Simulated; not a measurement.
# AlHO (singlet): correlated methods under varied settings at distance O2–H3 = 0.846 Å

What do other methods and options give for AlHO (singlet) at this geometry, and how long do they take?

Program: an electronic-structure code, Gaussian basis. Level of theory: the settings change from run to run. These are calculated values, not measurements.

29 further runs of the same task are left out: 16 for a known fault of the program, 8 that didn't finish, 5 set aside as unsound or not needed.

### 1 The system

The geometry derives from a PBE0/def2-TZVP stationary point (not a proven minimum). One bond is set to the value named and the two fragments are kept rigid.

3 atoms, charge 0, spin multiplicity 1.

Atoms are counted from 1 here; the program's logs count them from 0.

Bond lengths: Al1–O2 1.674 Å, O2–H3 0.846 Å. Angles: Al1–O2–H3 180.0°.

As a file:

```
Al    0.0000    0.0000    1.3983
O     0.0000    0.0000   -0.2762
H     0.0000    0.0000   -1.1222
```

### 2 MP2 on RHF/cc-pVDZ

in.yaml

```yaml
crystal:
  periodic: [false, false, false]
  atoms:
    - {symbol: Al, position_ang: [0.000000, 0.000000, 1.398313]}
    - {symbol: O, position_ang: [0.000000, 0.000000, -0.276157]}
    - {symbol: H, position_ang: [0.000000, 0.000000, -1.122157]}
basis:
  gaussian: {orbitals: cc-pVDZ}
magnetization: {spin_polarized: false}
correlation: {method: mp2, electrons: all}
scf: {lower_state_search: light}
output: {forces: true}
```

Command:

```bash
$ dft run in.yaml --threads 1 --pin off --events-out ev --progress --plain --max-ram 2393MiB
```

Log:

```text
Functional definition: HF
  name "HF"
  cite "Fock, Z. Phys. 61, 126 (1930) doi:10.1007/BF01340294"
  parent pbe
  exchange = exact_x
  correlation = 0
351 factors; integrals over basis functions are off by at most 1.4e-3 eV
mean field evaluation 1: about -8633.7737 eV, gradient 3.9e1 eV
mean field evaluation 2: about -8633.7759 eV, gradient 3.9e1 eV
mean field evaluation 4: about -8636.6946 eV, gradient 1.7e0 eV
mean field evaluation 8: about -8636.7119 eV, gradient 7.4e-4 eV
mean field -8636.71189369 eV, -317.3933079194 hartree, gradient 1.0e-6 eV, S^2 0.000000; 0 other end points of the search recorded, 0 dependent functions left out
reference -8636.71189369 eV, -317.3933079194 hartree; 11, 11 occupied and 26, 26 virtual orbitals, 351 factors
second order -6.54144270 eV of doubles, -0.00000000 eV of singles
the calculation of the forces begins
Total energy: -8643.25333638 eV, -317.6337015046 hartree
Atom 0 at     0.000000     0.000000     1.398313 Å, force    -0.000000     0.000000     1.056937 eV/Å
Atom 1 at     0.000000     0.000000    -0.276157 Å, force    -0.000000    -0.000000     8.133163 eV/Å
Atom 2 at     0.000000     0.000000    -1.122157 Å, force     0.000000     0.000000    -9.190101 eV/Å
Dipole moment:     0.000000     0.000000    -0.279749 e Å
```

Run time: 0.24 s. Hardware: 1 thread of Arm Neoverse V2, shared host.

### 3 HF/6-31G

Edit in.yaml of step 2 so:

```diff
@@ -7,6 +7,5 @@
 basis:
-  gaussian: {orbitals: cc-pVDZ}
+  gaussian: {orbitals: 6-31G}
 magnetization: {spin_polarized: false}
-correlation: {method: mp2, electrons: all}
-scf: {lower_state_search: light}
-output: {forces: true}
+hamiltonian: {xc: hf}
+output: {forces: true, orbitals: {seedname: orbitals}}
```

Launched as before.

Log (excerpt; [...] marks lines left out):

```text
Functional definition: HF
  name "HF"
  cite "Fock, Z. Phys. 61, 126 (1930) doi:10.1007/BF01340294"
  parent pbe
[...]
246 factors; integrals over basis functions are off by at most 4.1e-4 eV
[...]
mean field -8635.49863753 eV, -317.3487215779 hartree, gradient 1.6e-5 eV, S^2 0.000000; 0 other end points of the search recorded, 0 dependent functions left out
[...]
reference -8635.49863753 eV, -317.3487215779 hartree; 11, 11 occupied and 13, 13 virtual orbitals, 246 factors
Total energy: -8635.49863753 eV, -317.3487215779 hartree
Atom 0 at     0.000000     0.000000     1.398313 Å, force    -0.000000     0.000000     0.458253 eV/Å
Atom 1 at     0.000000     0.000000    -0.276157 Å, force     0.000000     0.000000     7.515532 eV/Å
Atom 2 at     0.000000     0.000000    -1.122157 Å, force    -0.000000    -0.000000    -7.973785 eV/Å
Dipole moment:    -0.000000     0.000000    -0.251279 e Å
```

Wall time 0.15 s (1 thread of Arm Neoverse V2, shared host).

### 4 BCCD/6-31G

Edit in.yaml of step 3 so:

```diff
@@ -9,3 +9,5 @@
 magnetization: {spin_polarized: false}
-hamiltonian: {xc: hf}
-output: {forces: true, orbitals: {seedname: orbitals}}
+hamiltonian: {xc: {name: B3LYP}}
+correlation: {method: bccd, electrons: valence}
+scf: {omitted_lower_state_checks: [cluster_reference]}
+output: {forces: true}
```

The command is unchanged.

Log (excerpt; [...] marks lines left out):

```text
Functional definition: B3LYP
  name "B3LYP"
  cite "Stephens, Devlin, Chabalowski & Frisch, J. Phys. Chem. 98, 11623 (1994) doi:10.1021/j100096a001"
  cite "Becke, Phys. Rev. A 38, 3098 (1988) doi:10.1103/PhysRevA.38.3098"
  cite "Lee, Yang & Parr, Phys. Rev. B 37, 785 (1988) doi:10.1103/PhysRevB.37.785"
  cite "Vosko, Wilk & Nusair, Can. J. Phys. 58, 1200 (1980) doi:10.1139/p80-159"
[...]
246 factors; integrals over basis functions are off by at most 4.1e-4 eV
[...]
mean field -8660.03097748 eV, -318.2502684424 hartree, gradient 1.6e-6 eV, S^2 0.000000; 0 other end points of the search recorded, 0 dependent functions left out
6 core orbitals not correlated: weight in the atoms' cores, before any rotation towards them, 1.000 or more for the frozen orbitals, at most 0.000 for the correlated occupied ones
reference -8635.20263759 eV, -317.3378437808 hartree; 5, 5 occupied and 13, 13 virtual orbitals, 246 factors
second order -4.31477176 eV of doubles, -0.18809706 eV of singles
cycle   1  -4.29557537 eV  change    2.0e-1 eV  update   9.6e-2
[...]
cycle   9  -4.57226581 eV  change   -1.1e-6 eV  update   4.7e-6
[...]
Total energy: -8639.77490340 eV, -317.5058714501 hartree
Atom 0 at     0.000000     0.000000     1.398313 Å, force     0.000000    -0.000000     0.970184 eV/Å
Atom 1 at     0.000000     0.000000    -0.276157 Å, force     0.000000     0.000000     8.231299 eV/Å
Atom 2 at     0.000000     0.000000    -1.122157 Å, force     0.000000     0.000000    -9.201483 eV/Å
Dipole moment:    -0.000000    -0.000000    -0.213461 e Å
Checks for a lower state left out: cluster_reference
```

It took 0.87 s on 1 thread of Arm Neoverse V2, shared host.

From the report: correlation -4.5723 eV; largest double amplitude 0.10.

### 5 NEVPT2(4,4)/cc-pVDZ

in.yaml

```yaml
crystal:
  periodic: [false, false, false]
  atoms:
    - {symbol: Al, position_ang: [0.000000, 0.000000, 1.398313]}
    - {symbol: O, position_ang: [0.000000, 0.000000, -0.276157]}
    - {symbol: H, position_ang: [0.000000, 0.000000, -1.122157]}
basis:
  gaussian: {orbitals: cc-pVDZ}
correlation: {method: sc_nevpt2, electrons: all, active_space: {window: {electrons: 4, orbitals: 4}}}
output: {forces: true}
```

Launched as before.

Log (excerpt; [...] marks lines left out):

```text
Functional definition: HF
  name "HF"
  cite "Fock, Z. Phys. 61, 126 (1930) doi:10.1007/BF01340294"
  parent pbe
[...]
351 factors; integrals over basis functions are off by at most 1.4e-3 eV
[...]
mean field -8636.71189369 eV, -317.3933079194 hartree, gradient 1.0e-6 eV, S^2 0.000000; 0 other end points of the search recorded, 0 dependent functions left out
reference -8636.71189369 eV, -317.3933079194 hartree; 11, 11 occupied and 26, 26 virtual orbitals, 351 factors
state -8637.97826606 eV, -317.4398462456 hartree
state -8637.97826606 eV, -317.4398462456 hartree; corrected -8642.95580166 eV, -317.6227673053 hartree
state -8637.53658490 eV, -317.4236147625 hartree
state -8637.53658490 eV, -317.4236147625 hartree; corrected -8643.19081819 eV, -317.6314040033 hartree
state -8637.53658490 eV, -317.4236147625 hartree; corrected -8643.19081819 eV, -317.6314040033 hartree
state -8637.49705117 eV, -317.4221619247 hartree
state -8637.49705117 eV, -317.4221619247 hartree; corrected -8643.36686858 eV, -317.6378737358 hartree
state -8637.49705117 eV, -317.4221619247 hartree; corrected -8643.36686858 eV, -317.6378737358 hartree
[...]
WARN: the results are in doubt because another end's mean lies 0.481 eV lower, and its corrected mean 0.411 eV higher
Total energy: -8643.36686858 eV, -317.6378737358 hartree
Atom 0 at     0.000000     0.000000     1.398313 Å, force    -0.000000    -0.000000     1.018767 eV/Å
Atom 1 at     0.000000     0.000000    -0.276157 Å, force     0.000000     0.000000     8.118158 eV/Å
Atom 2 at     0.000000     0.000000    -1.122157 Å, force    -0.000000    -0.000000    -9.136925 eV/Å
Dipole moment:     0.000000     0.000000    -0.251942 e Å
In doubt: another end's mean lies 0.481 eV lower, and its corrected mean 0.411 eV higher
```

Run time: 1.8 s. Hardware: 1 thread of Arm Neoverse V2, shared host.

From the report: 10 determinants; active occupations 2.00, 1.89, 0.06, 0.06. The program marks this result as in doubt; its last lines say why.

### 6 MP2 on UHF/6-31G*

Edit in.yaml of step 5 so:

```diff
@@ -7,4 +7,5 @@
 basis:
-  gaussian: {orbitals: cc-pVDZ}
-correlation: {method: sc_nevpt2, electrons: all, active_space: {window: {electrons: 4, orbitals: 4}}}
+  gaussian: {orbitals: "6-31G*"}
+magnetization: {spin_polarized: true, initial_magnetization: 0}
+correlation: {method: mp2, electrons: outside_noble_gas}
 output: {forces: true}
```

The command is unchanged.

Log (excerpt; [...] marks lines left out):

```text
Functional definition: HF
  name "HF"
  cite "Fock, Z. Phys. 61, 126 (1930) doi:10.1007/BF01340294"
  parent pbe
[...]
322 factors; integrals over basis functions are off by at most 7.4e-4 eV
[...]
mean field -8636.07106585 eV, -317.3697579306 hartree, gradient 3.2e-6 eV, S^2 0.000000; 2 other end points of the search recorded, 0 dependent functions left out
6 core orbitals not correlated: weight in the atoms' cores, before any rotation towards them, 1.000 or more for the frozen orbitals, at most 0.000 for the correlated occupied ones
reference -8636.07106585 eV, -317.3697579306 hartree; 5, 5 occupied and 25, 25 virtual orbitals, 322 factors
second order -6.07463302 eV of doubles, -0.00000000 eV of singles
[...]
Total energy: -8642.14569887 eV, -317.5929965766 hartree
Atom 0 at     0.000000     0.000000     1.398313 Å, force    -0.000000     0.000000     0.395384 eV/Å
Atom 1 at     0.000000     0.000000    -0.276157 Å, force     0.000000     0.000000     8.925148 eV/Å
Atom 2 at     0.000000     0.000000    -1.122157 Å, force    -0.000000     0.000000    -9.320532 eV/Å
Dipole moment:     0.000000     0.000000    -0.310209 e Å
```

Run time: 0.3 s. Hardware: 1 thread of Arm Neoverse V2, shared host.

From the report: ⟨S²⟩ of the determinant 0.000 (pure singlet: 0.00).

### 7 CCSDT on RHF/6-31G

in.yaml

```yaml
crystal:
  periodic: [false, false, false]
  atoms:
    - {symbol: Al, position_ang: [0.000000, 0.000000, 1.398313]}
    - {symbol: O, position_ang: [0.000000, 0.000000, -0.276157]}
    - {symbol: H, position_ang: [0.000000, 0.000000, -1.122157]}
basis:
  gaussian: {orbitals: 6-31G}
magnetization: {spin_polarized: false}
correlation: {method: ccsdt, electrons: valence, diis_vectors: 4}
scf: {omitted_lower_state_checks: [cluster_reference]}
output: {forces: true}
```

The command is unchanged.

Log (excerpt; [...] marks lines left out):

```text
Functional definition: HF
  name "HF"
  cite "Fock, Z. Phys. 61, 126 (1930) doi:10.1007/BF01340294"
  parent pbe
[...]
437 factors; integrals over basis functions are off by at most 8.6e-8 eV
[...]
mean field -8635.49883587 eV, -317.3487288669 hartree, gradient 2.9e-6 eV, S^2 0.000000; 0 other end points of the search recorded, 0 dependent functions left out
6 core orbitals not correlated: weight in the atoms' cores, before any rotation towards them, 1.000 or more for the frozen orbitals, at most 0.000 for the correlated occupied ones
reference -8635.49883587 eV, -317.3487288669 hartree; 5, 5 occupied and 13, 13 virtual orbitals, 437 factors
second order -4.00844729 eV of doubles, -0.00000000 eV of singles
cycle   1  -4.09062910 eV  change   -8.2e-2 eV  update   8.9e-2
[...]
cycle  14  -4.41252270 eV  change   -2.2e-7 eV  update   1.1e-6
[...]
Total energy: -8639.91135857 eV, -317.5108860851 hartree
Atom 0 at     0.000000     0.000000     1.398313 Å, force    -0.000000    -0.000000     1.056132 eV/Å
Atom 1 at     0.000000     0.000000    -0.276157 Å, force    -0.000000     0.000000     8.220533 eV/Å
Atom 2 at     0.000000     0.000000    -1.122157 Å, force    -0.000000     0.000000    -9.276665 eV/Å
Dipole moment:     0.000000    -0.000000    -0.233949 e Å
Checks for a lower state left out: cluster_reference
```

Run time: 0.87 s. Hardware: 1 thread of Arm Neoverse V2, shared host.

From the report: correlation -4.4125 eV; T1 0.019; largest double amplitude 0.10.

### 8 All runs side by side

Where basis and cores are those of an earlier FCI/6-31G run (-8639.9264 eV), and the state is the same kind, the miss against it is given. † marks a result that the program doubts.

| level | correlated | functions | energy (eV) | from FCI (meV) | time |
| --- | --- | --- | --- | --- | --- |
| MP2 on RHF/cc-pVDZ | all | 37 | -8643.2533 |  | 0.24 s |
| HF/6-31G |  | 24 | -8635.4986 | 4427.7 | 0.15 s |
| BCCD/6-31G (on B3LYP orbitals) | valence | 24 | -8639.7749 | 151.5 | 0.87 s |
| NEVPT2(4,4)/cc-pVDZ † | all | 37 | -8643.3669 |  | 1.8 s |
| MP2 on UHF/6-31G* | outside noble gas | 36 | -8642.1457 |  | 0.3 s |
| CCSDT on RHF/6-31G | valence | 24 | -8639.9114 | 15.0 | 0.87 s |

### 9 What came out

| quantity | value |
| --- | --- |
| runs | 6 |
| quickest | HF/6-31G, 0.15 s |
| slowest | NEVPT2(4,4)/cc-pVDZ †, 1.8 s |

What this shows: Total energies in different bases, with other cores or another treatment of relativity can't be set against each other. NEVPT2(4,4)/cc-pVDZ † took 12 times as long as HF/6-31G; the jobs differ in more than the method. Among the correlated runs with a miss given, it spans +15 to +151 meV. Hartree-Fock, CASSCF and CASCI lack dynamic correlation by design. Cores frozen from Kohn-Sham orbitals shift the total energy.
